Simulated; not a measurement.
**Magnesium, hcp under PBE: how the Fermi-Dirac smearing moves the result**

Aim: find which Fermi-Dirac smearing width is enough for energy and pressure. The geometry was relaxed under PBE beforehand and stays fixed; 6 values are run, from 0.01 to 1.0 eV. Wanted are the values from which on the energy stays within 10 and 1 meV/atom, and the pressure within 0.5 GPa, of the narrowest run. Within the series other settings stay. Spin polarisation is left out.

Program: an electronic-structure code. Level of theory: DFT PBE, plane waves with PAW, scalar-relativistic. These are calculated values, not measurements.

**1. The starting structure**

Symmetry: P6_3/mmc, No. 194, hexagonal system. The conventional cell has a = 3.195 Å, b = 3.195 Å, c = 5.188 Å, α = 90.00°, β = 90.00°, γ = 120.00°. Around Mg (site symmetry -6m2) lie 12 Mg at 3.18 to 3.20 Å.

Coordinates:

```
Mg
1.0
     3.19531    0.00000    0.00000
    -1.59766    2.76722    0.00000
     0.00000    0.00000    5.18794
Mg
2
Direct
  0.33333 0.66667 0.25000
  0.66667 0.33333 0.75000
```

**2. Width 0.01 eV**

The run at 0.01 eV.

Input file input.yaml:

```yaml
crystal:
  lattice:
    - [3.1953117277, 0.0, 0.0]
    - [-1.5976558638, 2.7672211292, 0.0]
    - [0.0, 0.0, 5.1879445283]
  atoms:
    - { symbol: Mg, position: [0.3333333333, 0.6666666667, 0.25] }
    - { symbol: Mg, position: [0.6666666667, 0.3333333333, 0.75] }
hamiltonian:
  xc: pbe
  pseudopotentials:
    kind: paw
    paw:
      Mg: "pseudopotentials/Mg.paw"
basis:
  ecutwfc: 420
  fft_grid_basis: typed
kpoints:
  mp_grid: { grid: [11, 11, 6], shift: [0, 0, 0] }
magnetization:
  spin_polarized: false
scf:
  occupations: { method: fermi_dirac, width: 0.01 }
  lower_state_search: "off"
output:
  stress: true
```

Run with:

```bash
$ dft run input.yaml --threads 1 --pin off --max-ram 3584MiB --backend cpu --events-out ev --progress --plain --runs-dir out
```

**3. Width 0.03 eV**

The run at 0.03 eV.

input.yaml: that of step 2 with these lines changed.

```diff
@@ -22,3 +22,3 @@
 scf:
-  occupations: { method: fermi_dirac, width: 0.01 }
+  occupations: { method: fermi_dirac, width: 0.03 }
   lower_state_search: "off"
```

**4. Width 0.2 eV**

The run at 0.2 eV.

input.yaml: that of step 3 with these lines changed.

```diff
@@ -22,3 +22,3 @@
 scf:
-  occupations: { method: fermi_dirac, width: 0.03 }
+  occupations: { method: fermi_dirac, width: 0.2 }
   lower_state_search: "off"
```

**5. Width 0.3 eV**

The run at 0.3 eV.

input.yaml: that of step 4 with these lines changed.

```diff
@@ -22,3 +22,3 @@
 scf:
-  occupations: { method: fermi_dirac, width: 0.2 }
+  occupations: { method: fermi_dirac, width: 0.3 }
   lower_state_search: "off"
```

**6. Width 0.6 eV**

The run at 0.6 eV.

input.yaml: that of step 5 with these lines changed.

```diff
@@ -22,3 +22,3 @@
 scf:
-  occupations: { method: fermi_dirac, width: 0.3 }
+  occupations: { method: fermi_dirac, width: 0.6 }
   lower_state_search: "off"
```

**7. Width 1.0 eV**

The run at 1.0 eV.

input.yaml: that of step 6 with these lines changed.

```diff
@@ -22,3 +22,3 @@
 scf:
-  occupations: { method: fermi_dirac, width: 0.6 }
+  occupations: { method: fermi_dirac, width: 1.0 }
   lower_state_search: "off"
```

(Steps that only read results are left out.)

Before running it: what results should come out?

The runs gave:

| quantity | value |
| --- | --- |
| E(σ → 0) stays within 10 meV/atom of 0.01 eV | up to 0.3 eV |
| E(σ → 0) stays within 1 meV/atom | up to 0.03 eV |
| pressure stays within 0.5 GPa | up to 0.3 eV |
| pressure at 0.01 eV | -0.03 GPa |
| energy of a separate run on a finer mesh (19×19×10) | +11.0 meV/atom from 0.01 eV |

At 1.0 eV the energy differs by +6.6 meV/atom and the pressure by +3.2 GPa. Over the range F shifts by -696.4 meV/atom, while E(σ → 0) shifts by +6.6. In theory F falls as the square of the width under this scheme, but here the ratio is not steady: the mesh at narrow widths, or a density of states that varies over the wide ones, can both cause that. The mesh (11×11×6) is fixed, so the narrowest widths carry a k-point error of their own. The yardstick itself is unsettled by 11.0 meV/atom against the finer mesh, so the thresholds above hold only within this series, and wider smearing, which averages over more states, can land nearer the fine-mesh value than the narrowest does.

**Sources of the measured values.**

Magnesium, hexagonal close-packed (P6₃/mmc)

Q: What is the spacing of the hexagonal planes?
A: STEM fringes in the Mg layers of a Mg/Co multilayer give c/2 = 0.26 ± 0.01 nm, matching bulk Mg [3]. This agrees with the hexagonal close-packed structure but is too coarse to test a computed c.

Q: How stiff is it?
A: Nanoindentation of a diamond-polished polycrystal gives a Young modulus of 38 ± 2 GPa [2], below the usual 45 GPa or so.

Q: How well does it conduct?
A: At room temperature, a film on glass has a resistivity of 5.69 ± 0.06 μΩ cm, above the usual 4.4 μΩ cm or so, probably because of surface oxide or impurities [1]. Phonons and defects supply all of this, so a static, perfect crystal would show none.

Q: What do core-level spectra show?
A: XPS of an argon-sputtered film puts Mg 2p at 48.7 eV [6], a doubtful value about 1 eV below the usual one. In ball-milled Mg(B₃H₈)₂–MgH₂, a small, broad X-ray absorption peak near 1300 eV is assigned to metallic Mg at the surface [5].

Q: How does its deposition compare with sodium's?
A: In tetrahydrofuran, cyclic voltammetry places Mg deposition 0.57 V above that of Na [4], which is not a difference of standard potentials.

Sources

[1] "The highly tunable Mg-Ni-H switchable mirror system" (2005, arXiv:cond-mat/0503147)
[2] "Enhancing Magnesium Bioactivity for Biomedical Applications: Effects of Laser Texturing and Sandblasting on Surface Properties" (2024, doi:10.3390/ma17204978)
[3] "Investigation of the thermal stability of Mg/Co periodic multilayers for EUV applications" (2011, arXiv:1112.1292)
[4] "Magnesium-Sodium Hybrid Battery With High Voltage, Capacity and Cyclability" (2018, doi:10.3389/fchem.2018.00611)
[5] "Thermal Conversion of Unsolvated Mg(B3H8)2 to BH4– in the Presence of MgH2" (2021, doi:10.1021/acsaem.1c00159)
[6] "Destabilized Passivation Layer on Magnesium-Based Intermetallics as Potential Anode Active Materials for Magnesium Ion Batteries" (2019, doi:10.3389/fchem.2019.00007)

Timing: 7 timed runs behind this (inputs of 2 atoms) needed 1.9 to 10 s of wall time each (median 2.3 s), on one thread of Intel Xeon Platinum 8259CL (Skylake/Cascade Lake). The hosts were shared with other jobs. The program was a development build.
